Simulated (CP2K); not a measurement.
# H2CO (SMILES C=O) at r2SCAN/def2-TZVPP

What is the energy change on altering one bond length of H2CO at r2SCAN/def2-TZVPP? 

Program for the calculation: CP2K 2026.2.

1 further run of the same task is left out (set aside as unsound or not needed).

**The experiment to reproduce.**

NIST CCCBDB quotes, for the gas: dipole moment 2.33 D.

The runs below are set against these values where they give the same quantity.

### Step 1. The structure to begin with

H2CO has 4 atoms, charge 0, and is taken as a singlet. As SMILES, `C=O`. The shape is that of a PBE0-D4/def2-TZVP optimisation.

Bond lengths: C1–O2 1.195 Å, C1–H3 1.109 Å, C1–H4 1.109 Å. Angles: O2–C1–H3 122.0°, O2–C1–H4 122.0°, H3–C1–H4 116.0°.

### Step 2. The energy at r2SCAN/def2-TZVPP

run.inp reads:

```
&GLOBAL
   PROJECT_NAME run
   RUN_TYPE ENERGY
   PRINT_LEVEL MEDIUM
&END

&FORCE_EVAL
   METHOD Quickstep
   &DFT
      BASIS_SET_FILE_NAME ./def2_tzvpp.basis
      POTENTIAL_FILE_NAME POTENTIAL
      &QS
         METHOD GAPW
         EPS_DEFAULT 1.0E-10
      &END
      &MGRID
         CUTOFF 280
         REL_CUTOFF 50
         NGRIDS 4
      &END
      &POISSON
         PERIODIC NONE
         POISSON_SOLVER MULTIPOLE
      &END
      &SCF
         SCF_GUESS ATOMIC
         EPS_SCF 1.0E-07
         MAX_SCF 150
         ADDED_MOS 5
         &DIAGONALIZATION
            ALGORITHM STANDARD
         &END
         &MIXING
            METHOD PULAY_MIXING
            ALPHA 0.2
            NBUFFER 8
         &END
      &END
      &XC
         &XC_FUNCTIONAL
            &MGGA_X_R2SCAN
            &END
            &MGGA_C_R2SCAN
            &END
         &END
      &END
      &PRINT
         &MOMENTS
            PERIODIC F
            REFERENCE COM
            MAX_MOMENT 1
         &END
         &MO ON
            ENERGIES T
            OCCUPATION_NUMBERS T
            NDIGITS 6
            &EACH
               QS_SCF 0
            &END
            ADD_LAST NUMERIC
         &END
         &LOWDIN ON
         &END
         &HIRSHFELD OFF
         &END
         &MO_MOLDEN ON
            NDIGITS 8
         &END
      &END
   &END
   &SUBSYS
      &CELL
         ABC 8.2 8.7 8.6
         PERIODIC NONE
      &END
      &COORD
         UNIT bohr
         C     -0.0052912    -0.0041574    -0.0062361
         O      1.3076905     1.0287669     1.5142375
         H     -1.0295228     1.0576797    -1.4938285
         H     -0.2726875    -2.0822892    -0.0141729
      &END
      &TOPOLOGY
         &CENTER_COORDINATES
         &END
      &END
      &KIND C
         BASIS_SET def2-TZVPP
         POTENTIAL ALL
         LEBEDEV_GRID 194
         RADIAL_GRID 100
      &END
      &KIND O
         BASIS_SET def2-TZVPP
         POTENTIAL ALL
         LEBEDEV_GRID 194
         RADIAL_GRID 100
      &END
      &KIND H
         BASIS_SET def2-TZVPP
         POTENTIAL ALL
         LEBEDEV_GRID 194
         RADIAL_GRID 100
      &END
   &END
&END
```

Run with:

```console
$ OMP_NUM_THREADS=1 cp2k.psmp -i run.inp > run.out 2>&1
```

Log:

```text
CP2K| version string:                                       CP2K version 2026.2
[...]
 GLOBAL| Method name                                                        CP2K
[...]
 GLOBAL| Run type                                                         ENERGY
[...]
 DFT| Spin restricted Kohn-Sham (RKS) calculation                            RKS
 DFT| Multiplicity                                                             1
[...]
 DFT| Charge                                                                   0
[...]
 FUNCTIONAL| MGGA_X_R2SCAN:
[...]
 FUNCTIONAL| MGGA_C_R2SCAN:
[...]
 QS| Method:                                                                GAPW
[...]
 QS| Density cutoff [a.u.]:                                                140.0
[...]
 QS| Relative density cutoff [a.u.]:                                        25.0
[...]
                             - Atoms:                                          4
[...]
                             - Spherical basis functions:                     90
[...]
 Number of electrons:                                                         16
[...]
     1 NoMix/Diag. 0.20E+00    1.1     0.32602028      -114.6773641779 -1.15E+02
[...]
    98 Pulay/Diag. 0.20E+00    1.2     0.00000002      -114.4863031369  2.70E-07
  *** SCF run converged in    98 steps ***
[...]
  Overlap energy of the core charge distribution:               0.00000381519918
  Self energy of the core charge distribution:               -104.84381476465852
  Core Hamiltonian energy:                                    -12.77396618395643
  Hartree energy:                                              31.04529156211436
  Exchange-correlation energy:                                 -5.44968914631351
[...]
                     Mulliken Population Analysis
 #  Atom  Element  Kind  Atomic population                           Net charge
       1     C        1          5.812712                              0.187288
       2     O        2          8.270856                             -0.270856
       3     H        3          0.958423                              0.041577
       4     H        3          0.958009                              0.041991
 # Total charge                             16.000000                 -0.000000
[...]
  Dipole moment [Debye]
    X= -0.1301698E+01 Y= -0.1024011E+01 Z= -0.1504042E+01  Total=      2.2372218
 ENERGY| Total FORCE_EVAL ( QS ) energy [hartree]           -114.486303136913108
[...]
```

Run time: 2 min. Hardware: 1 thread of Arm Neoverse V1, shared host; peak memory 0.67 GiB.

### Step 3. The distorted shape, same level

molecule.xyz reads:

```xyz
4

C      0.159805    -0.170776     0.232868
O      0.854605     0.375824     1.037468
H     -0.544800     0.559700    -0.790500
H      0.018305    -1.270476     0.228668
```

calc.inp reads:

```
&GLOBAL
  PROJECT calc
  RUN_TYPE ENERGY
  PRINT_LEVEL MEDIUM
&END GLOBAL
&FORCE_EVAL
  METHOD Quickstep
  &DFT
    BASIS_SET_FILE_NAME ./def2_tzvpp.basis
    POTENTIAL_FILE_NAME POTENTIAL
    CHARGE 0
    MULTIPLICITY 1
    ! Quickstep
    &QS
      METHOD GAPW
      EPS_DEFAULT 1.0E-10
    &END QS
    &MGRID
      CUTOFF 280
      REL_CUTOFF 50
      NGRIDS 4
    &END MGRID
    ! cluster boundary conditions
    &POISSON
      PERIODIC NONE
      POISSON_SOLVER MULTIPOLE
    &END POISSON
    ! self-consistent field
    &SCF
      SCF_GUESS ATOMIC
      EPS_SCF 1.0E-07
      MAX_SCF 100
      ADDED_MOS 3
      &DIAGONALIZATION
        ALGORITHM STANDARD
      &END DIAGONALIZATION
      &MIXING
        METHOD BROYDEN_MIXING
        ALPHA 0.2
        NBUFFER 4
      &END MIXING
    &END SCF
    &XC
      &XC_FUNCTIONAL
        &MGGA_X_R2SCAN
        &END MGGA_X_R2SCAN
        &MGGA_C_R2SCAN
        &END MGGA_C_R2SCAN
      &END XC_FUNCTIONAL
    &END XC
    &PRINT
      &MOMENTS
        PERIODIC F
        REFERENCE COM
        MAX_MOMENT 1
      &END MOMENTS
      &MO ON
        ENERGIES T
        OCCUPATION_NUMBERS T
        NDIGITS 6
        &EACH
          QS_SCF 0
        &END EACH
        ADD_LAST NUMERIC
      &END MO
      &LOWDIN ON
      &END LOWDIN
      &HIRSHFELD OFF
      &END HIRSHFELD
    &END PRINT
  &END DFT
  &SUBSYS
    ! vacuum box
    &CELL
      ABC [angstrom] 8.4 8.8 8.8
      PERIODIC NONE
    &END CELL
    &TOPOLOGY
      COORD_FILE_NAME molecule.xyz
      COORD_FILE_FORMAT XYZ
      &CENTER_COORDINATES
      &END CENTER_COORDINATES
    &END TOPOLOGY
    &KIND C
      BASIS_SET def2-TZVPP
      POTENTIAL ALL
      LEBEDEV_GRID 194
      RADIAL_GRID 100
    &END KIND
    &KIND O
      BASIS_SET def2-TZVPP
      POTENTIAL ALL
      LEBEDEV_GRID 194
      RADIAL_GRID 100
    &END KIND
    &KIND H
      BASIS_SET def2-TZVPP
      POTENTIAL ALL
      LEBEDEV_GRID 194
      RADIAL_GRID 100
    &END KIND
  &END SUBSYS
&END FORCE_EVAL
```

Run with:

```console
$ OMP_NUM_THREADS=1 cp2k.psmp -i calc.inp -o calc.out
```

Log:

```text
CP2K| version string:                                       CP2K version 2026.2
[...]
 GLOBAL| Method name                                                        CP2K
[...]
 GLOBAL| Run type                                                         ENERGY
[...]
 DFT| Spin restricted Kohn-Sham (RKS) calculation                            RKS
 DFT| Multiplicity                                                             1
[...]
 DFT| Charge                                                                   0
[...]
 FUNCTIONAL| MGGA_X_R2SCAN:
[...]
 FUNCTIONAL| MGGA_C_R2SCAN:
[...]
 QS| Method:                                                                GAPW
[...]
 QS| Density cutoff [a.u.]:                                                140.0
[...]
 QS| Relative density cutoff [a.u.]:                                        25.0
[...]
                             - Atoms:                                          4
[...]
                             - Spherical basis functions:                     90
[...]
 Number of electrons:                                                         16
[...]
     1 NoMix/Diag. 0.20E+00    1.1     0.25987760      -114.5865806210 -1.15E+02
[...]
    50 Broy./Diag. 0.20E+00    1.2     0.00000005      -114.4549536253 -3.08E-08
  *** SCF run converged in    50 steps ***
[...]
  Overlap energy of the core charge distribution:               0.00000327571448
  Self energy of the core charge distribution:               -104.84381476465852
  Core Hamiltonian energy:                                    -13.02958526465287
  Hartree energy:                                              31.26745331151693
  Exchange-correlation energy:                                 -5.35753341665798
[...]
                     Mulliken Population Analysis
 #  Atom  Element  Kind  Atomic population                           Net charge
       1     C        1          5.828189                              0.171811
       2     O        2          8.234292                             -0.234292
       3     H        3          1.013776                             -0.013776
       4     H        3          0.923743                              0.076257
 # Total charge                             16.000000                 -0.000000
[...]
  Dipole moment [Debye]
    X= -0.9602899E+00 Y= -0.1327361E+01 Z= -0.1017810E+01  Total=      1.9287253
 ENERGY| Total FORCE_EVAL ( QS ) energy [hartree]           -114.454953625278677
[...]
```

Run time: 61 s. Hardware: 1 thread of Arm Neoverse V1, shared host; peak memory 0.61 GiB.

### Step 4. What came out

At r2SCAN/def2-TZVPP:

| quantity | value |
| --- | --- |
| first shape: total energy | -114.48630 Eh |
| first shape: dipole moment | 2.24 D |
| first shape: HOMO energy | -6.49 eV |
| first shape: LUMO energy | -2.23 eV |
| first shape: HOMO–LUMO gap | 4.27 eV |
| distorted shape: total energy | -114.45495 Eh |
| distorted shape: dipole moment | 1.93 D |
| distorted shape: HOMO energy | -6.65 eV |
| distorted shape: LUMO energy | -2.34 eV |
| distorted shape: HOMO–LUMO gap | 4.31 eV |
| energy change with the C1–H3 bond stretched from 1.109 to 1.441 Å | 0.853 eV |

**Reading.** With the C1–H3 bond stretched from 1.109 to 1.441 Å the energy rises by 0.85 eV (19.7 kcal/mol). The first shape isn't relaxed at this level, so the change isn't measured from a minimum. Experiment gives 2.33 D for the dipole moment (NIST CCCBDB), so the computed value is 0.09 D (4 %) too low.
